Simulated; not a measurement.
Chalcopyrite AgAlSe2 was calculated with LDA+SOC (plane waves, PAW).

Settings: plane-wave cutoff 520 eV, 8×8×8 k mesh, Fermi–Dirac smearing 0.01 eV, PAW data made under PBE.

Cell (measured lattice):

```
CELL_PARAMETERS angstrom
     -2.97500     2.97500     5.37500
      2.97500    -2.97500     5.37500
      2.97500     2.97500    -5.37500
ATOMIC_POSITIONS crystal
  Al 0.50000 0.50000 0.00000
  Al 0.25000 0.75000 0.50000
  Ag 0.00000 0.00000 0.00000
  Ag 0.75000 0.25000 0.50000
  Se 0.87500 0.84509 0.47009
  Se 0.15491 0.62500 0.02991
  Se 0.37500 0.40491 0.52991
  Se 0.59509 0.12500 0.97009
```

Q: Predict the band gap and smallest direct gap on the k points sampled.

A: 
* **band gap**: 0.96 eV
* **smallest direct gap on the k points sampled**: 0.96 eV

Measured, for comparison: band gap 2.55 eV (temperature not stated, not corrected to a static lattice, direct or pseudo-direct at Γ; as tabulated in Ghosh et al. (2024), arXiv:2401.16805). Computed (rounded) less measured: band gap -1.59 eV.

Note: cell and atoms aren't relaxed at this level (largest force component 0.07 eV/Å, pressure -1.5 GPa).

The program is a quantum-chemistry and plane-wave code.
